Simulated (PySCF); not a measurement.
# BLYP/def2-TZVPPD run of NH3 (ammonia)

What is the energy change on altering one bond length of NH3 (ammonia) at BLYP/def2-TZVPPD? 

Program for the calculation: PySCF 2.14.0.

4 further runs of the same task are left out: 4 set aside as unsound or not needed.

## (1) The structure to begin with

The species is NH3 (4 atoms), meant as a singlet with charge 0. SMILES: `N`. The shape is that of a GFN2-xTB optimisation.

Bond lengths: N1–H2 1.013 Å, N1–H3 1.013 Å, N1–H4 1.013 Å. Angles: H2–N1–H3 107.7°, H2–N1–H4 107.7°, H3–N1–H4 107.7°.

## (2) The energy at BLYP/def2-TZVPPD

calc.py reads:

```python
# N
from pyscf import gto, dft

molecule = gto.Mole()
molecule.atom = '''
N   -0.068160   0.242830   0.108060
H    0.491930  -0.300470   0.753380
H   -0.891960  -0.300620  -0.118350
H    0.468190   0.358250  -0.743090
'''
molecule.verbose = 4
molecule.basis = 'def2-tzvppd'
molecule.max_memory = 1860
molecule.spin = 0
molecule.build()

mf = dft.RKS(molecule)
mf.xc = 'blyp'
mf.conv_tol = 1e-10
mf.grids.level = 5
mf.kernel()
if not mf.converged:
    mf = mf.newton().run(mf.mo_coeff, mf.mo_occ)

e_final = mf.e_tot
print('E = %.10f Eh' % e_final)
```

On the command line:

```console
$ OMP_NUM_THREADS=1 python calc.py
```

What it wrote:

```text
PySCF version 2.14.0

[INPUT] num. atoms = 4
[INPUT] num. electrons = 10
[INPUT] charge = 0
[INPUT] spin (= nelec alpha-beta = 2S) = 0
[INPUT] symmetry False subgroup None
[INPUT] Mole.unit = angstrom
[INPUT] Symbol           X                Y                Z      unit          X                Y                Z       unit  Magmom
[INPUT]  1 N     -0.068160000000   0.242830000000   0.108060000000 AA   -0.128803732650   0.458882194828   0.204203805021 Bohr   0.0
[INPUT]  2 H      0.491930000000  -0.300470000000   0.753380000000 AA    0.929612972457  -0.567806008648   1.423681867725 Bohr   0.0
[INPUT]  3 H     -0.891960000000  -0.300620000000  -0.118350000000 AA   -1.685560114067  -0.568089467567  -0.223649086842 Bohr   0.0
[INPUT]  4 H      0.468190000000   0.358250000000  -0.743090000000 AA    0.884750874260   0.676994384125  -1.404236585903 Bohr   0.0

nuclear repulsion = 11.9453068760726
number of shells = 34
number of NR pGTOs = 109
number of NR cGTOs = 88
basis = def2-tzvppd
ecp = {}

******** <class 'pyscf.dft.rks.RKS'> ********
method = RKS
initial guess = minao
damping factor = 0
level_shift factor = 0
DIIS = <class 'pyscf.scf.diis.CDIIS'>
diis_start_cycle = 1
diis_space = 8
diis_damp = 0
SCF conv_tol = 1e-10
SCF conv_tol_grad = None
SCF max_cycles = 50
direct_scf = True
direct_scf_tol = 1e-13
XC library pyscf.dft.libxc version 7.0.0
    S. Lehtola, C. Steigemann, M. J.T. Oliveira, and M. A.L. Marques.,  SoftwareX 7, 1–5 (2018)
XC functionals = blyp
    A. D. Becke.,  Phys. Rev. A 38, 3098 (1988)
    C. Lee, W. Yang, and R. G. Parr.,  Phys. Rev. B 37, 785 (1988)
    B. Miehlich, A. Savin, H. Stoll, and H. Preuss.,  Chem. Phys. Lett. 157, 200 (1989)
radial grids:
    Treutler-Ahlrichs [JCP 102, 346 (1995); DOI:10.1063/1.469408] (M4) radial grids

becke partition: Becke, JCP 88, 2547 (1988); DOI:10.1063/1.454033
pruning grids: <function nwchem_prune>
grids dens level: 5
symmetrized grids: False
atomic radii adjust function: <function treutler_atomic_radii_adjust>
small_rho_cutoff = 0
Set gradient conv threshold to 1e-05
Initial guess from minao.
tot grids = 112736
init E= -56.4571975567509
  HOMO = -0.316157435494333  LUMO = -0.0274952935036339  gap/eV = 7.85490
cycle= 1 E= -56.5081037617998  delta_E= -0.0509  |g|= 0.501  |ddm|= 1.11
  HOMO = -0.0983449838164177  LUMO = 0.00486049010660849  gap/eV = 2.80836
cycle= 2 E= -56.3238355909835  delta_E= 0.184  |g|= 1.02  |ddm|= 0.788
  HOMO = -0.227057356026869  LUMO = -0.0174452217444454  gap/eV = 5.70384
cycle= 3 E= -56.5631248113416  delta_E= -0.239  |g|= 0.0231  |ddm|= 0.548
  HOMO = -0.220491481518316  LUMO = -0.0152030542165846  gap/eV = 5.58618
cycle= 4 E= -56.5632624786731  delta_E= -0.000138  |g|= 0.00606  |ddm|= 0.0205
  HOMO = -0.220521636069606  LUMO = -0.0156077688052534  gap/eV = 5.57599
cycle= 5 E= -56.5632703187167  delta_E= -7.84e-06  |g|= 0.000869  |ddm|= 0.00314
  HOMO = -0.22074484528958  LUMO = -0.0156771388624861  gap/eV = 5.58018
cycle= 6 E= -56.5632705136157  delta_E= -1.95e-07  |g|= 3.77e-05  |ddm|= 0.000613
  HOMO = -0.220739640805199  LUMO = -0.0156777334649405  gap/eV = 5.58002
cycle= 7 E= -56.5632705139981  delta_E= -3.82e-10  |g|= 8.62e-07  |ddm|= 4.19e-05
  HOMO = -0.22073947115301  LUMO = -0.015677769878188  gap/eV = 5.58001
cycle= 8 E= -56.5632705139981  delta_E= -1.42e-14  |g|= 2.16e-07  |ddm|= 2.21e-06
  HOMO = -0.220739588809543  LUMO = -0.0156777924571827  gap/eV = 5.58002
Extra cycle  E= -56.5632705139981  delta_E= 1.42e-14  |g|= 4.32e-07  |ddm|= 4.19e-07
converged SCF energy = -56.5632705139981
E = -56.5632705140 Eh
```

Wall time 5.4 s (1 thread of Arm Neoverse V1, shared host); peak memory 0.4 GiB.

## (3) The distorted shape

job.py reads:

```python
from pyscf import gto, dft

system = gto.Mole()
system.atom = 'N -0.336352 0.185116 0.533663; H 0.223738 -0.358184 1.178983; H -1.160152 -0.358334 0.307253; H 0.468190 0.358250 -0.743090'
system.verbose = 4
system.basis = 'def2-tzvppd'
system.max_memory = 1860
system.build()

ks = dft.RKS(system, xc='blyp')
ks.conv_tol = 1e-10
ks.grids.level = 5
ks.kernel()
if not ks.converged:
    ks = ks.newton().run(ks.mo_coeff, ks.mo_occ)

energy = ks.e_tot
print('Final energy', energy)
```

On the command line:

```console
$ OMP_NUM_THREADS=1 python job.py
```

What it wrote:

```text
PySCF version 2.14.0

[INPUT] num. atoms = 4
[INPUT] num. electrons = 10
[INPUT] charge = 0
[INPUT] spin (= nelec alpha-beta = 2S) = 0
[INPUT] symmetry False subgroup None
[INPUT] Mole.unit = angstrom
[INPUT] Symbol           X                Y                Z      unit          X                Y                Z       unit  Magmom
[INPUT]  1 N     -0.336352000000   0.185116000000   0.533663000000 AA   -0.635613161450   0.349818541275   1.008476912814 Bohr   0.0
[INPUT]  2 H      0.223738000000  -0.358184000000   1.178983000000 AA    0.422803543658  -0.676869662201   2.227954975518 Bohr   0.0
[INPUT]  3 H     -1.160152000000  -0.358334000000   0.307253000000 AA   -2.192369542866  -0.677153121120   0.580624020951 Bohr   0.0
[INPUT]  4 H      0.468190000000   0.358250000000  -0.743090000000 AA    0.884750874260   0.676994384125  -1.404236585903 Bohr   0.0

nuclear repulsion = 10.5910318562279
number of shells = 34
number of NR pGTOs = 109
number of NR cGTOs = 88
basis = def2-tzvppd
ecp = {}

******** <class 'pyscf.dft.rks.RKS'> ********
method = RKS
initial guess = minao
damping factor = 0
level_shift factor = 0
DIIS = <class 'pyscf.scf.diis.CDIIS'>
diis_start_cycle = 1
diis_space = 8
diis_damp = 0
SCF conv_tol = 1e-10
SCF conv_tol_grad = None
SCF max_cycles = 50
direct_scf = True
direct_scf_tol = 1e-13
XC library pyscf.dft.libxc version 7.0.0
    S. Lehtola, C. Steigemann, M. J.T. Oliveira, and M. A.L. Marques.,  SoftwareX 7, 1–5 (2018)
XC functionals = blyp
    A. D. Becke.,  Phys. Rev. A 38, 3098 (1988)
    C. Lee, W. Yang, and R. G. Parr.,  Phys. Rev. B 37, 785 (1988)
    B. Miehlich, A. Savin, H. Stoll, and H. Preuss.,  Chem. Phys. Lett. 157, 200 (1989)
radial grids:
    Treutler-Ahlrichs [JCP 102, 346 (1995); DOI:10.1063/1.469408] (M4) radial grids

becke partition: Becke, JCP 88, 2547 (1988); DOI:10.1063/1.454033
pruning grids: <function nwchem_prune>
grids dens level: 5
symmetrized grids: False
atomic radii adjust function: <function treutler_atomic_radii_adjust>
small_rho_cutoff = 0
Set gradient conv threshold to 1e-05
Initial guess from minao.
tot grids = 112736
init E= -56.2992368379487
  HOMO = -0.292072486474005  LUMO = -0.0895823891160106  gap/eV = 5.51004
cycle= 1 E= -56.4266313577802  delta_E= -0.127  |g|= 0.477  |ddm|= 1.07
  HOMO = -0.0987578667146778  LUMO = -0.0263768747784496  gap/eV = 1.96959
cycle= 2 E= -56.0202030861034  delta_E= 0.406  |g|= 1.25  |ddm|= 0.946
  HOMO = -0.229342766128894  LUMO = -0.0822357131158284  gap/eV = 4.00299
cycle= 3 E= -56.4857228127379  delta_E= -0.466  |g|= 0.0547  |ddm|= 0.791
  HOMO = -0.223263292215925  LUMO = -0.0828970847168193  gap/eV = 3.81956
cycle= 4 E= -56.4865324674088  delta_E= -0.00081  |g|= 0.026  |ddm|= 0.0612
  HOMO = -0.222628013784977  LUMO = -0.0812920419212446  gap/eV = 3.84595
cycle= 5 E= -56.4867852717623  delta_E= -0.000253  |g|= 0.00286  |ddm|= 0.0232
  HOMO = -0.222864038686325  LUMO = -0.081997297243106  gap/eV = 3.83318
cycle= 6 E= -56.4867883406813  delta_E= -3.07e-06  |g|= 0.00084  |ddm|= 0.00297
  HOMO = -0.222907071703112  LUMO = -0.0819218593292135  gap/eV = 3.83640
cycle= 7 E= -56.486788557037  delta_E= -2.16e-07  |g|= 0.000128  |ddm|= 0.000604
  HOMO = -0.222885234537593  LUMO = -0.0819077154063379  gap/eV = 3.83619
cycle= 8 E= -56.4867885611002  delta_E= -4.06e-09  |g|= 2.78e-05  |ddm|= 7.49e-05
  HOMO = -0.222882886475183  LUMO = -0.0819081444472758  gap/eV = 3.83612
cycle= 9 E= -56.4867885613626  delta_E= -2.62e-10  |g|= 1.72e-06  |ddm|= 1.9e-05
  HOMO = -0.222882725195191  LUMO = -0.0819080117158322  gap/eV = 3.83612
cycle= 10 E= -56.4867885613641  delta_E= -1.51e-12  |g|= 3.24e-07  |ddm|= 1.64e-06
  HOMO = -0.222882619245681  LUMO = -0.0819080163298267  gap/eV = 3.83611
Extra cycle  E= -56.4867885613633  delta_E= 7.82e-13  |g|= 9.79e-07  |ddm|= 8.16e-07
converged SCF energy = -56.4867885613633
Final energy -56.48678856136333
```

Run time: 6.3 s. Hardware: 1 thread of Arm Neoverse V1, shared host; peak memory 0.4 GiB.

## (4) What came out

At BLYP/def2-TZVPPD:

| quantity | value |
| --- | --- |
| first shape: total energy | -56.56327 Eh |
| first shape: dipole moment | 1.43 D |
| first shape: HOMO energy | -6.01 eV |
| first shape: LUMO energy | -0.43 eV |
| first shape: HOMO–LUMO gap | 5.58 eV |
| distorted shape: total energy | -56.48679 Eh |
| distorted shape: dipole moment | 1.31 D |
| distorted shape: HOMO energy | -6.06 eV |
| distorted shape: LUMO energy | -2.23 eV |
| distorted shape: HOMO–LUMO gap | 3.84 eV |
| energy change with the N1–H4 bond stretched from 1.013 to 1.519 Å | 2.081 eV |

**Reading.** One bond (distorted shape) is far stretched, which a spin-restricted single reference describes badly; a broken-symmetry solution may lie lower. With the N1–H4 bond stretched from 1.013 to 1.519 Å the energy rises by 2.08 eV (201 kJ/mol). The first shape isn't relaxed at this level, so the change isn't measured from a minimum. Mulliken charges (first shape) run from -0.30 on N1 to +0.10 on H2; in a basis this large or diffuse they mean little. Mulliken charges (distorted shape) run from -0.34 on N1 to +0.13 on H4; in a basis this large or diffuse they mean little.
